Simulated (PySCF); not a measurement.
# C3H3 (propargyl radical) at 6 levels

We compute a comparison of 6 runs (UHF/3-21G, U-revPBE/def2-SVPD, UB2PLYP/def2-SVPD, UB3LYP/def2-SVPD, USVWN5/def2-SVPD, UCCSD(T)/def2-SVPD) of C3H3 (propargyl radical). 

Program for the calculation: PySCF 2.14.0.

1 further run of the same task is left out (set aside as unsound or not needed).

**What is known from experiment.**

Propargyl radical, C₃H₃: measured properties of the free and matrix-isolated molecule

Propargyl, H₂C–C≡CH, is a planar, resonance-stabilized radical whose unpaired electron is shared between the CH₂ carbon and the terminal acetylenic carbon. Its nearly linear carbon chain makes it a near-prolate top with one large and two small, nearly equal rotational constants.

For the gas-phase ground vibrational state, a combined fit to laboratory and interstellar rotational lines gives B = 9523.6746 ± 0.0041 MHz and C = 9206.8776 ± 0.0041 MHz (3σ) [1]. Earlier high-resolution infrared work gave A = 9.60847 ± 0.00018 cm⁻¹ and (B+C)/2 = 0.312386 ± 0.000012 cm⁻¹ (1σ), as quoted in [2]; the latter agrees with the rotational fit within its uncertainty.

The rotational fit also shows hyperfine coupling at both ends of the chain. The Fermi contact constants are −54.20 ± 0.12 MHz for the two equivalent methylenic hydrogens and −36.322 ± 0.025 MHz for the acetylenic one [1]. The dipolar components are T_aa = 17.400 ± 0.026 and T_bb = −17.220 ± 0.038 MHz for the acetylenic hydrogen, and T_aa = −14.122 ± 0.020 MHz for the methylenic ones (all 3σ) [1].

The dipole moment is small: Stark spectra in superfluid helium droplets, fitted with a rotational temperature of 0.37 K, give −0.150 ± 0.005 D, the magnitude being measured and the sign taken from ab initio calculation [2]. The equal magnitude adopted from earlier work in [1] appears to be the same determination.

The acetylenic C–H stretch has its band origin at 3322.292 ± 0.010 cm⁻¹ in the gas phase, quoted from earlier work, and at 3322.15 ± 0.01 cm⁻¹ in helium droplets [2]. In an argon matrix at 4 K, a band at 3309 cm⁻¹ is assigned to propargyl formed by pyrolysis of 2-cyclopentenone [4]; its lower position is probably a matrix shift. Earlier rare-gas matrix work also identified bands at 484 and 686 cm⁻¹ [2]. A harmonic calculation should place the C–H stretch roughly 130 cm⁻¹ above the observed fundamental.

The adiabatic ionization energy is 8.70 eV, from a strong band in the mass-selected threshold photoelectron spectrum of pyrolysis products, assigned with the help of a Franck–Condon simulation [3].

Sources

[1] "Detection of the propargyl radical at lambda 3 mm" (2021, arXiv:2112.05370)
[2] "Free Radicals in Superfluid Liquid Helium Nanodroplets: A Pyrolysis Source for the Production of Propargyl Radical" (2006, arXiv:physics/0608086)
[3] "Decomposition of Picolyl Radicals at High Temperature: A Mass Selective Threshold Photoelectron Spectroscopy Study" (2019, doi:10.1002/chem.201903937)
[4] "Thermal Decomposition of 2-Cyclopentenone" (2024, doi:10.1021/acs.jpca.4c05532)

The runs below aren't set against these values.

**1. Starting point**

C3H3: 6 atoms, total charge 0, spin state doublet. SMILES: `[CH]=C=C`. The C3–H5 distance was set to 1.624 Å, away from the relaxed value. At this shape a bond of the SMILES string is far longer than usual.

Bond lengths: C1–C2 1.221 Å, C2–C3 1.363 Å, C1–H4 1.064 Å, C3–H6 1.083 Å. Angles: C1–C2–C3 180.0°, C2–C1–H4 180.0°, C2–C3–H6 120.7°. A long bond or contact: C3–H5 1.624 Å.

**2. The energy at UHF/3-21G (run 1)**

Contents of input.py:

```python
from pyscf import gto

system = gto.M(
    atom=[
    ('C', (-1.763054, -0.355330, -0.385105)),
    ('C', (-0.709014, -0.053080, 0.151535)),
    ('C', (0.467996, 0.284540, 0.750905)),
    ('H', (-2.681724, -0.618990, -0.852505)),
    ('H', (1.865050, 0.234380, -0.075790)),
    ('H', (0.492326, 0.592070, 1.788775)),
],
    basis='3-21g',
    verbose=3,
    max_memory=1860,
    spin=1,
)

calc0 = system.UHF()
calc0.conv_tol = 1e-10
calc0.kernel()
if not calc0.converged:
    calc0 = calc0.newton().run(calc0.mo_coeff, calc0.mo_occ)

energy = calc0.e_tot
print(f'total energy: {energy:.8f} hartree')
```

Started as:

```bash
$ OMP_NUM_THREADS=1 python input.py
```

Log:

```text
converged SCF energy = -114.533724390216  <S^2> = 1.316984  2S+1 = 2.5035847
total energy: -114.53372439 hartree
```

Run time: 0.64 s. Hardware: 1 thread of Arm Neoverse V2, shared host; peak memory 0.12 GiB.

**3. A single-point energy at U-revPBE/def2-SVPD (run 2)**

Contents of calc.py:

```python
from pyscf import gto, dft

mol = gto.M(
    atom=[
    ('C', (-1.763054, -0.355330, -0.385105)),
    ('C', (-0.709014, -0.053080, 0.151535)),
    ('C', (0.467996, 0.284540, 0.750905)),
    ('H', (-2.681724, -0.618990, -0.852505)),
    ('H', (1.865050, 0.234380, -0.075790)),
    ('H', (0.492326, 0.592070, 1.788775)),
],
    basis='def2-svpd',
    max_memory=1860,
    spin=1,
    verbose=3,
)

myscf = dft.UKS(mol)
myscf.xc = 'revpbe'
myscf.conv_tol = 1e-10
myscf.grids.level = 5
myscf.kernel()
if not myscf.converged:
    myscf = myscf.newton().run(myscf.mo_coeff, myscf.mo_occ)

etot = myscf.e_tot
print('Final energy', etot)
```

Started as:

```bash
$ OMP_NUM_THREADS=1 python calc.py
```

Log:

```text
WARN: HOMO -0.208861154782507 >= LUMO -0.208861154782508

converged SCF energy = -115.822394839488  <S^2> = 0.76884199  2S+1 = 2.0187541
Final energy -115.8223948394878
```

It took 19 s on 1 thread of Arm Neoverse V2, shared host; peak memory 0.42 GiB.

Run 3 isn't shown in full; the table further down has it.

**4. A single-point energy at UB3LYP/def2-SVPD (run 4)**

Contents of input.py:

```python
from pyscf import gto, dft

mol = gto.M(
    atom='''
C       -1.763054      -0.355330      -0.385105
C       -0.709014      -0.053080       0.151535
C        0.467996       0.284540       0.750905
H       -2.681724      -0.618990      -0.852505
H        1.865050       0.234380      -0.075790
H        0.492326       0.592070       1.788775
''',
    basis='def2-svpd',
    charge=0,
    spin=1,
    max_memory=1860,
    verbose=4,
)

ks = dft.UKS(mol)
ks.xc = 'b3lyp'
ks.grids.level = 5
ks.conv_tol = 1e-10
ks.kernel()
if not ks.converged:
    ks = ks.newton().run(ks.mo_coeff, ks.mo_occ)

etot = ks.e_tot
print('E(%s) = %.9f' % ('B3LYP', etot))
```

Started as:

```bash
$ OMP_NUM_THREADS=1 python input.py
```

Log:

```text
PySCF version 2.14.0

[... 116 lines left out ...]
converged SCF energy = -115.849446867774  <S^2> = 0.77892586  2S+1 = 2.0287197
E(B3LYP) = -115.849446868
```

It took 23 s on 1 thread of Arm Neoverse V2, shared host; peak memory 0.42 GiB.

Run 5 isn't shown in full; the table further down has it.

**5. The energy at UCCSD(T)/def2-SVPD (run 6)**

Contents of job.py:

```python
from pyscf import gto, cc

mol = gto.M(
    atom=[
    ('C', (-1.763054, -0.355330, -0.385105)),
    ('C', (-0.709014, -0.053080, 0.151535)),
    ('C', (0.467996, 0.284540, 0.750905)),
    ('H', (-2.681724, -0.618990, -0.852505)),
    ('H', (1.865050, 0.234380, -0.075790)),
    ('H', (0.492326, 0.592070, 1.788775)),
],
    spin=1,
    max_memory=1860,
    verbose=4,
    basis='def2-svpd',
)

myscf = mol.UHF()
myscf.conv_tol = 1e-10
myscf.kernel()
if not myscf.converged:
    myscf = myscf.newton().run(myscf.mo_coeff, myscf.mo_occ)

mycc = cc.CCSD(myscf, frozen=3)
mycc.kernel()
e_t = mycc.ccsd_t()
etot = mycc.e_tot + e_t
print('E = %.10f Eh' % etot)
```

Started as:

```bash
$ OMP_NUM_THREADS=1 python job.py
```

Log:

```text
PySCF version 2.14.0

[... 126 lines left out ...]
converged SCF energy = -115.086558536644  <S^2> = 1.2464556  2S+1 = 2.4465941
[... 12 lines left out ...]
Init t2, MP2 energy = -0.352545672477319
[... 19 lines left out ...]
UCCSD converged
[... 2 lines left out ...]
E = -115.5132173767 Eh
```

Wall time 78 s (1 thread of Arm Neoverse V2, shared host); peak memory 2 GiB.

**6. Overview of the runs**

| run | level | integration grid | frozen core orbitals | energy (Eh) | dipole moment (D) of the reference | HOMO energy (eV) | LUMO energy (eV) | wall time |
| --- | --- | --- | --- | --- | --- | --- | --- | --- |
| 1 | UHF/3-21G | – | – | -114.533724 | 0.41 | -10.00 | 3.16 | 0.64 s |
| 2 | U-revPBE/def2-SVPD | 5 | – | -115.822395 | 0.34 | -5.15 | -3.47 | 19 s |
| 3 | UB2PLYP/def2-SVPD | 5 | 3 | -115.713404 | 0.26 | -7.62 | -0.83 | 27 s |
| 4 | UB3LYP/def2-SVPD | 5 | – | -115.849447 | 0.30 | -6.15 | -2.82 | 23 s |
| 5 | USVWN5/def2-SVPD | 5 | – | -114.753488 | 0.18 | -5.17 | -4.03 | 14 s |
| 6 | UCCSD(T)/def2-SVPD | – | 3 | -115.513217 | 0.37 | -10.10 | 2.26 | 78 s |

**7. Summary of results**

| quantity | value |
| --- | --- |
| run 6: total energy | -115.51322 Eh |
| run 6: dipole moment (Hartree–Fock density) | 0.37 D |
| run 6: HOMO energy (Hartree–Fock orbitals) (highest over α and β) | -10.10 eV |
| run 6: LUMO energy (Hartree–Fock orbitals) (lowest over α and β) | 2.26 eV |
| run 6: correlation energy (3 core orbitals frozen) | -426.7 mEh |
| run 6: (T) correction | -18.91 mEh |
| run 6: ⟨S²⟩ of the reference determinant | 1.246 |
| run 6: T1 diagnostic | 0.056 |

Over runs 1, 2, 3, 4, 5 the dipole moment (its size) runs from 0.18 D (USVWN5/def2-SVPD) to 0.41 D (UHF/3-21G). The two ends differ in method and basis. Totals of different functionals can't be ranked against each other. Spin contamination of the reference: run 1 ⟨S²⟩ = 1.32, run 6 ⟨S²⟩ = 1.25. All runs together took 2.7 min, the longest 78 s.
